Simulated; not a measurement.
# BF (singlet): wB97M-V, HSE06 over a scan of the distance B1–F2, cc-pVDZ, part 2 of 2

Gaussian basis; cc-pVDZ, all electrons in the functionals.

## Step 14: HSE06, 1.117 Å

Contents of in.yaml:

```yaml
crystal:
  periodic: [false, false, false]
  atoms:
    - {symbol: B, position_ang: [0.000000, 0.000000, 0.000000]}
    - {symbol: F, position_ang: [0.000000, 0.000000, 1.117000]}
basis:
  gaussian: {orbitals: cc-pVDZ}
hamiltonian: {xc: {name: HSE06}}
```

Launch:

```sh
dft run in.yaml --threads 1 --pin off --events-out ev --progress --plain --max-ram 2393MiB
```

The log of the run, shortened:

```text
Functional definition: HSE06
  name "HSE06"
  cite "Heyd, Scuseria & Ernzerhof, J. Chem. Phys. 118, 8207 (2003) doi:10.1063/1.1564060"
  cite "Krukau, Vydrov, Izmaylov & Scuseria, J. Chem. Phys. 125, 224106 (2006) doi:10.1063/1.2404663"
  cite "Heyd & Scuseria, J. Chem. Phys. 120, 7274 (2004) doi:10.1063/1.1668634"
  cite "Ernzerhof & Perdew, J. Chem. Phys. 109, 3313 (1998) doi:10.1063/1.476928"
  cite "Perdew, Burke & Ernzerhof, Phys. Rev. Lett. 77, 3865 (1996) doi:10.1103/PhysRevLett.77.3865"
  parent pbe
[...]
  # The whole range is PBE's own exchange, as in plane waves. The composition of these papers is wPBEh.
[...]
290 factors; their error is unknown
25 factors; integrals over basis functions are off by at most 7.8e-6 eV
[...]
mean field -3387.49288183 eV, -124.4880672821 hartree, gradient 1.2e-5 eV, S^2 0.000000; 0 other end points of the search recorded, 0 dependent functions left out
reference -3387.49290141 eV, -124.4880680015 hartree; 7, 7 occupied and 21, 21 virtual orbitals, 290 factors
Total energy: -3387.49290141 eV, -124.4880680015 hartree
```

It took 0.24 s on 1 thread of Intel Xeon Platinum 8488C, shared host.

## Step 15: HSE06, 1.263 Å

Contents of in.yaml:

```yaml
crystal:
  periodic: [false, false, false]
  atoms:
    - {symbol: B, position_ang: [0.000000, 0.000000, 0.000000]}
    - {symbol: F, position_ang: [0.000000, 0.000000, 1.263100]}
basis:
  gaussian: {orbitals: cc-pVDZ}
hamiltonian: {xc: {name: HSE06}}
```

Same command.

The log of the run, shortened:

```text
Functional definition: HSE06
  name "HSE06"
  cite "Heyd, Scuseria & Ernzerhof, J. Chem. Phys. 118, 8207 (2003) doi:10.1063/1.1564060"
  cite "Krukau, Vydrov, Izmaylov & Scuseria, J. Chem. Phys. 125, 224106 (2006) doi:10.1063/1.2404663"
  cite "Heyd & Scuseria, J. Chem. Phys. 120, 7274 (2004) doi:10.1063/1.1668634"
  cite "Ernzerhof & Perdew, J. Chem. Phys. 109, 3313 (1998) doi:10.1063/1.476928"
  cite "Perdew, Burke & Ernzerhof, Phys. Rev. Lett. 77, 3865 (1996) doi:10.1103/PhysRevLett.77.3865"
  parent pbe
[...]
  # The whole range is PBE's own exchange, as in plane waves. The composition of these papers is wPBEh.
[...]
290 factors; their error is unknown
25 factors; integrals over basis functions are off by at most 7.8e-6 eV
[...]
mean field -3388.42457454 eV, -124.5223063576 hartree, gradient 8.0e-6 eV, S^2 0.000000; 0 other end points of the search recorded, 0 dependent functions left out
reference -3388.42459461 eV, -124.5223070951 hartree; 7, 7 occupied and 21, 21 virtual orbitals, 290 factors
Total energy: -3388.42459461 eV, -124.5223070951 hartree
```

It took 0.24 s on 1 thread of Intel Xeon Platinum 8488C, shared host.

## Step 16: HSE06, 1.411 Å

Contents of in.yaml:

```yaml
crystal:
  periodic: [false, false, false]
  atoms:
    - {symbol: B, position_ang: [0.000000, 0.000000, 0.000000]}
    - {symbol: F, position_ang: [0.000000, 0.000000, 1.411000]}
basis:
  gaussian: {orbitals: cc-pVDZ}
hamiltonian: {xc: {name: HSE06}}
```

Launched as before.

The log of the run, shortened:

```text
Functional definition: HSE06
  name "HSE06"
  cite "Heyd, Scuseria & Ernzerhof, J. Chem. Phys. 118, 8207 (2003) doi:10.1063/1.1564060"
  cite "Krukau, Vydrov, Izmaylov & Scuseria, J. Chem. Phys. 125, 224106 (2006) doi:10.1063/1.2404663"
  cite "Heyd & Scuseria, J. Chem. Phys. 120, 7274 (2004) doi:10.1063/1.1668634"
  cite "Ernzerhof & Perdew, J. Chem. Phys. 109, 3313 (1998) doi:10.1063/1.476928"
  cite "Perdew, Burke & Ernzerhof, Phys. Rev. Lett. 77, 3865 (1996) doi:10.1103/PhysRevLett.77.3865"
  parent pbe
[...]
  # The whole range is PBE's own exchange, as in plane waves. The composition of these papers is wPBEh.
[...]
290 factors; their error is unknown
25 factors; integrals over basis functions are off by at most 7.8e-6 eV
[...]
mean field -3388.14136844 eV, -124.5118987253 hartree, gradient 3.1e-5 eV, S^2 0.000000; 0 other end points of the search recorded, 0 dependent functions left out
reference -3388.14138918 eV, -124.5118994877 hartree; 7, 7 occupied and 21, 21 virtual orbitals, 290 factors
Total energy: -3388.14138918 eV, -124.5118994877 hartree
```

Run time: 0.24 s. Hardware: 1 thread of Intel Xeon Platinum 8488C, shared host.

From 1.263 Å: +27.3 kJ/mol.

## Step 17: HSE06, 1.532 Å

Contents of in.yaml:

```yaml
crystal:
  periodic: [false, false, false]
  atoms:
    - {symbol: B, position_ang: [0.000000, 0.000000, 0.000000]}
    - {symbol: F, position_ang: [0.000000, 0.000000, 1.532000]}
basis:
  gaussian: {orbitals: cc-pVDZ}
magnetization: {spin_polarized: true, initial_magnetization: 0}
hamiltonian: {xc: {name: HSE06}}
```

Same command.

The log of the run, shortened:

```text
Functional definition: HSE06
  name "HSE06"
  cite "Heyd, Scuseria & Ernzerhof, J. Chem. Phys. 118, 8207 (2003) doi:10.1063/1.1564060"
  cite "Krukau, Vydrov, Izmaylov & Scuseria, J. Chem. Phys. 125, 224106 (2006) doi:10.1063/1.2404663"
  cite "Heyd & Scuseria, J. Chem. Phys. 120, 7274 (2004) doi:10.1063/1.1668634"
  cite "Ernzerhof & Perdew, J. Chem. Phys. 109, 3313 (1998) doi:10.1063/1.476928"
  cite "Perdew, Burke & Ernzerhof, Phys. Rev. Lett. 77, 3865 (1996) doi:10.1103/PhysRevLett.77.3865"
  parent pbe
[...]
  # The whole range is PBE's own exchange, as in plane waves. The composition of these papers is wPBEh.
[...]
262 factors; integrals over basis functions are off by at most 7.8e-4 eV
25 factors; integrals over basis functions are off by at most 7.8e-6 eV
[...]
mean field -3387.55558369 eV, -124.4903715331 hartree, gradient 3.7e-5 eV, S^2 0.000000; 1 other end points of the search recorded, 0 dependent functions left out
reference -3387.55560497 eV, -124.4903723150 hartree; 7, 7 occupied and 21, 21 virtual orbitals, 262 factors
Total energy: -3387.55560497 eV, -124.4903723150 hartree
```

It took 0.39 s on 1 thread of Intel Xeon Platinum 8488C, shared host.

From the report: ⟨S²⟩ of the determinant 0.000 (pure singlet: 0.00).

From 1.263 Å: +83.8 kJ/mol.

## Step 18: HSE06, 1.707 Å

in.yaml, as its differences from that of step 17:

```diff
@@ -4,3 +4,3 @@
     - {symbol: B, position_ang: [0.000000, 0.000000, 0.000000]}
-    - {symbol: F, position_ang: [0.000000, 0.000000, 1.532000]}
+    - {symbol: F, position_ang: [0.000000, 0.000000, 1.707000]}
 basis:
```

The command is unchanged.

The log of the run, shortened:

```text
Functional definition: HSE06
  name "HSE06"
  cite "Heyd, Scuseria & Ernzerhof, J. Chem. Phys. 118, 8207 (2003) doi:10.1063/1.1564060"
  cite "Krukau, Vydrov, Izmaylov & Scuseria, J. Chem. Phys. 125, 224106 (2006) doi:10.1063/1.2404663"
  cite "Heyd & Scuseria, J. Chem. Phys. 120, 7274 (2004) doi:10.1063/1.1668634"
  cite "Ernzerhof & Perdew, J. Chem. Phys. 109, 3313 (1998) doi:10.1063/1.476928"
  cite "Perdew, Burke & Ernzerhof, Phys. Rev. Lett. 77, 3865 (1996) doi:10.1103/PhysRevLett.77.3865"
  parent pbe
[...]
  # The whole range is PBE's own exchange, as in plane waves. The composition of these papers is wPBEh.
[...]
262 factors; integrals over basis functions are off by at most 8.5e-4 eV
25 factors; integrals over basis functions are off by at most 7.8e-6 eV
[...]
mean field -3386.53603253 eV, -124.4529037188 hartree, gradient 7.8e-6 eV, S^2 0.000000; 1 other end points of the search recorded, 0 dependent functions left out
reference -3386.53605416 eV, -124.4529045137 hartree; 7, 7 occupied and 21, 21 virtual orbitals, 262 factors
Total energy: -3386.53605416 eV, -124.4529045137 hartree
```

It took 0.42 s on 1 thread of Intel Xeon Platinum 8488C, shared host.

From the report: ⟨S²⟩ of the determinant 0.000 (pure singlet: 0.00).

From 1.263 Å: +182.2 kJ/mol.

## Step 19: HSE06, 2.018 Å

in.yaml, as its differences from that of step 18:

```diff
@@ -4,3 +4,3 @@
     - {symbol: B, position_ang: [0.000000, 0.000000, 0.000000]}
-    - {symbol: F, position_ang: [0.000000, 0.000000, 1.707000]}
+    - {symbol: F, position_ang: [0.000000, 0.000000, 2.018000]}
 basis:
```

Same command.

The log of the run, shortened:

```text
Functional definition: HSE06
  name "HSE06"
  cite "Heyd, Scuseria & Ernzerhof, J. Chem. Phys. 118, 8207 (2003) doi:10.1063/1.1564060"
  cite "Krukau, Vydrov, Izmaylov & Scuseria, J. Chem. Phys. 125, 224106 (2006) doi:10.1063/1.2404663"
  cite "Heyd & Scuseria, J. Chem. Phys. 120, 7274 (2004) doi:10.1063/1.1668634"
  cite "Ernzerhof & Perdew, J. Chem. Phys. 109, 3313 (1998) doi:10.1063/1.476928"
  cite "Perdew, Burke & Ernzerhof, Phys. Rev. Lett. 77, 3865 (1996) doi:10.1103/PhysRevLett.77.3865"
  parent pbe
[...]
  # The whole range is PBE's own exchange, as in plane waves. The composition of these papers is wPBEh.
[...]
262 factors; integrals over basis functions are off by at most 1.3e-3 eV
25 factors; integrals over basis functions are off by at most 7.8e-6 eV
[...]
mean field -3384.77394593 eV, -124.3881482306 hartree, gradient 1.9e-5 eV, S^2 0.000000; 1 other end points of the search recorded, 0 dependent functions left out
reference -3384.77396754 eV, -124.3881490248 hartree; 7, 7 occupied and 21, 21 virtual orbitals, 262 factors
Total energy: -3384.77396754 eV, -124.3881490248 hartree
```

Wall time 0.45 s (1 thread of Intel Xeon Platinum 8488C, shared host).

From the report: ⟨S²⟩ of the determinant 0.000 (pure singlet: 0.00).

From 1.263 Å: +352.2 kJ/mol.

## Step 20: HSE06, 2.335 Å

in.yaml, as its differences from that of step 19:

```diff
@@ -4,3 +4,3 @@
     - {symbol: B, position_ang: [0.000000, 0.000000, 0.000000]}
-    - {symbol: F, position_ang: [0.000000, 0.000000, 2.018000]}
+    - {symbol: F, position_ang: [0.000000, 0.000000, 2.335000]}
 basis:
```

Launched as before.

The log of the run, shortened:

```text
Functional definition: HSE06
  name "HSE06"
  cite "Heyd, Scuseria & Ernzerhof, J. Chem. Phys. 118, 8207 (2003) doi:10.1063/1.1564060"
  cite "Krukau, Vydrov, Izmaylov & Scuseria, J. Chem. Phys. 125, 224106 (2006) doi:10.1063/1.2404663"
  cite "Heyd & Scuseria, J. Chem. Phys. 120, 7274 (2004) doi:10.1063/1.1668634"
  cite "Ernzerhof & Perdew, J. Chem. Phys. 109, 3313 (1998) doi:10.1063/1.476928"
  cite "Perdew, Burke & Ernzerhof, Phys. Rev. Lett. 77, 3865 (1996) doi:10.1103/PhysRevLett.77.3865"
  parent pbe
[...]
  # The whole range is PBE's own exchange, as in plane waves. The composition of these papers is wPBEh.
[...]
262 factors; integrals over basis functions are off by at most 1.3e-3 eV
25 factors; integrals over basis functions are off by at most 7.8e-6 eV
[...]
mean field -3383.30646480 eV, -124.3342192940 hartree, gradient 1.7e-5 eV, S^2 0.000000; 2 other end points of the search recorded, 0 dependent functions left out
reference -3383.30648630 eV, -124.3342200841 hartree; 7, 7 occupied and 21, 21 virtual orbitals, 262 factors
Total energy: -3383.30648630 eV, -124.3342200841 hartree
```

Wall time 0.48 s (1 thread of Intel Xeon Platinum 8488C, shared host).

From the report: ⟨S²⟩ of the determinant 0.000 (pure singlet: 0.00).

From 1.263 Å: +493.8 kJ/mol.

## Step 21: HSE06, 2.801 Å

in.yaml, as its differences from that of step 20:

```diff
@@ -4,3 +4,3 @@
     - {symbol: B, position_ang: [0.000000, 0.000000, 0.000000]}
-    - {symbol: F, position_ang: [0.000000, 0.000000, 2.335000]}
+    - {symbol: F, position_ang: [0.000000, 0.000000, 2.801000]}
 basis:
```

The command is unchanged.

The log of the run, shortened:

```text
Functional definition: HSE06
  name "HSE06"
  cite "Heyd, Scuseria & Ernzerhof, J. Chem. Phys. 118, 8207 (2003) doi:10.1063/1.1564060"
  cite "Krukau, Vydrov, Izmaylov & Scuseria, J. Chem. Phys. 125, 224106 (2006) doi:10.1063/1.2404663"
  cite "Heyd & Scuseria, J. Chem. Phys. 120, 7274 (2004) doi:10.1063/1.1668634"
  cite "Ernzerhof & Perdew, J. Chem. Phys. 109, 3313 (1998) doi:10.1063/1.476928"
  cite "Perdew, Burke & Ernzerhof, Phys. Rev. Lett. 77, 3865 (1996) doi:10.1103/PhysRevLett.77.3865"
  parent pbe
[...]
  # The whole range is PBE's own exchange, as in plane waves. The composition of these papers is wPBEh.
[...]
262 factors; integrals over basis functions are off by at most 1.3e-3 eV
25 factors; integrals over basis functions are off by at most 7.8e-6 eV
[...]
mean field -3382.03403072 eV, -124.2874582038 hartree, gradient 4.7e-6 eV, S^2 0.491608; 5 other end points of the search recorded, 0 dependent functions left out
reference -3382.03405328 eV, -124.2874590329 hartree; 7, 7 occupied and 21, 21 virtual orbitals, 262 factors
Total energy: -3382.03405328 eV, -124.2874590329 hartree
```

Wall time 1.4 s (1 thread of Intel Xeon Platinum 8488C, shared host).

From the report: ⟨S²⟩ of the determinant 0.492 (pure singlet: 0.00).

From 1.263 Å: +616.6 kJ/mol.

## Step 22: HSE06, 3.379 Å

in.yaml, as its differences from that of step 21:

```diff
@@ -4,3 +4,3 @@
     - {symbol: B, position_ang: [0.000000, 0.000000, 0.000000]}
-    - {symbol: F, position_ang: [0.000000, 0.000000, 2.801000]}
+    - {symbol: F, position_ang: [0.000000, 0.000000, 3.379000]}
 basis:
```

The command is unchanged.

The log of the run, shortened:

```text
Functional definition: HSE06
  name "HSE06"
  cite "Heyd, Scuseria & Ernzerhof, J. Chem. Phys. 118, 8207 (2003) doi:10.1063/1.1564060"
  cite "Krukau, Vydrov, Izmaylov & Scuseria, J. Chem. Phys. 125, 224106 (2006) doi:10.1063/1.2404663"
  cite "Heyd & Scuseria, J. Chem. Phys. 120, 7274 (2004) doi:10.1063/1.1668634"
  cite "Ernzerhof & Perdew, J. Chem. Phys. 109, 3313 (1998) doi:10.1063/1.476928"
  cite "Perdew, Burke & Ernzerhof, Phys. Rev. Lett. 77, 3865 (1996) doi:10.1103/PhysRevLett.77.3865"
  parent pbe
[...]
  # The whole range is PBE's own exchange, as in plane waves. The composition of these papers is wPBEh.
[...]
263 factors; integrals over basis functions are off by at most 1.5e-4 eV
25 factors; integrals over basis functions are off by at most 7.8e-6 eV
[...]
mean field -3381.43883186 eV, -124.2655850495 hartree, gradient 9.5e-7 eV, S^2 0.718192; 4 other end points of the search recorded, 0 dependent functions left out
reference -3381.43885553 eV, -124.2655859191 hartree; 7, 7 occupied and 21, 21 virtual orbitals, 263 factors
Total energy: -3381.43885553 eV, -124.2655859191 hartree
```

Wall time 1.2 s (1 thread of Intel Xeon Platinum 8488C, shared host).

From the report: ⟨S²⟩ of the determinant 0.718 (pure singlet: 0.00). The determinant is far from a pure spin state, so its energy mixes those of several spin states (harmless only where they are near-degenerate, as at dissociation).

From 1.263 Å: +674.0 kJ/mol.

## Step 23: HSE06, 4.284 Å

in.yaml, as its differences from that of step 22:

```diff
@@ -4,3 +4,3 @@
     - {symbol: B, position_ang: [0.000000, 0.000000, 0.000000]}
-    - {symbol: F, position_ang: [0.000000, 0.000000, 3.379000]}
+    - {symbol: F, position_ang: [0.000000, 0.000000, 4.284000]}
 basis:
```

The command is unchanged.

The log of the run, shortened:

```text
Functional definition: HSE06
  name "HSE06"
  cite "Heyd, Scuseria & Ernzerhof, J. Chem. Phys. 118, 8207 (2003) doi:10.1063/1.1564060"
  cite "Krukau, Vydrov, Izmaylov & Scuseria, J. Chem. Phys. 125, 224106 (2006) doi:10.1063/1.2404663"
  cite "Heyd & Scuseria, J. Chem. Phys. 120, 7274 (2004) doi:10.1063/1.1668634"
  cite "Ernzerhof & Perdew, J. Chem. Phys. 109, 3313 (1998) doi:10.1063/1.476928"
  cite "Perdew, Burke & Ernzerhof, Phys. Rev. Lett. 77, 3865 (1996) doi:10.1103/PhysRevLett.77.3865"
  parent pbe
[...]
  # The whole range is PBE's own exchange, as in plane waves. The composition of these papers is wPBEh.
[...]
260 factors; integrals over basis functions are off by at most 4.7e-4 eV
27 factors; integrals over basis functions are off by at most 7.8e-6 eV
[...]
mean field -3381.11141552 eV, -124.2535527209 hartree, gradient 7.8e-6 eV, S^2 0.833657; 8 other end points of the search recorded, 0 dependent functions left out
reference -3381.11143910 eV, -124.2535535871 hartree; 7, 7 occupied and 21, 21 virtual orbitals, 260 factors
Total energy: -3381.11143910 eV, -124.2535535871 hartree
```

Run time: 2.4 s. Hardware: 1 thread of Intel Xeon Platinum 8488C, shared host.

From the report: ⟨S²⟩ of the determinant 0.834 (pure singlet: 0.00). The determinant is far from a pure spin state, so its energy mixes those of several spin states (harmless only where they are near-degenerate, as at dissociation).

From 1.263 Å: +705.6 kJ/mol.

## Step 24: The comparison

The yardstick is RCCSDTQ, where the cluster series has nearly closed. It comes from earlier runs at the same points. Energies in kJ/mol, counted from 1.263 Å; blanks weren't run or aren't comparable.

| level | 1.019 Å | 1.117 Å | 1.263 Å | 1.411 Å | 1.532 Å | 1.707 Å | 2.018 Å | 2.335 Å | 2.801 Å | 3.379 Å | 4.284 Å |
| --- | --- | --- | --- | --- | --- | --- | --- | --- | --- | --- | --- |
| RCCSDTQ | 320.6 | 101.6 | 0.0 | 19.8 | 72.7 | 168.2 |  |  |  |  |  |
| wB97M-V | 301.8 | 91.8 | 0.0 | 26.2 | 82.7 | 182.5 | 357.6 | 506.6 | 648.7 | 716.8 | 750.0 |
| HSE06 | 298.3 | 89.9 | 0.0 | 27.3 | 83.8 | 182.2 | 352.2 | 493.8 | 616.6 | 674.0 | 705.6 |

Largest miss and mean time a point (RCCSDTQ took 1.8 min a point; shared hosts):

| level | largest miss (kJ/mol) | where | time a point |
| --- | --- | --- | --- |
| wB97M-V | -18.8 | 1.019 Å | 1.6 s |
| HSE06 | -22.3 | 1.019 Å | 0.7 s |

## Step 25: Results

What follows sums up all 2 parts.

| quantity | value |
| --- | --- |
| span of the RCCSDTQ curve (points where it is known) | 320.6 kJ/mol |
| largest miss, wB97M-V | -18.8 kJ/mol (1.019 Å) |
| largest miss, HSE06 | -22.3 kJ/mol (1.019 Å) |

Misses are known at 5 of 10 points at best, and only functionals with that many are ranked. Of the functionals, wB97M-V keep the smallest largest miss at the points compared (at most 18.8 kJ/mol) and HSE06 strays most (22.3 kJ/mol, at 1.019 Å). wB97M-V, HSE06 clearly break the spin symmetry at some points (⟨S²⟩ up to 0.95 above the pure value), so energy there is bought with a mixed spin. Functionals and the yardstick converge differently with the basis, so part of each miss in cc-pVDZ is the basis. The program flags that the yardstick's amplitudes may have other solutions at some points.
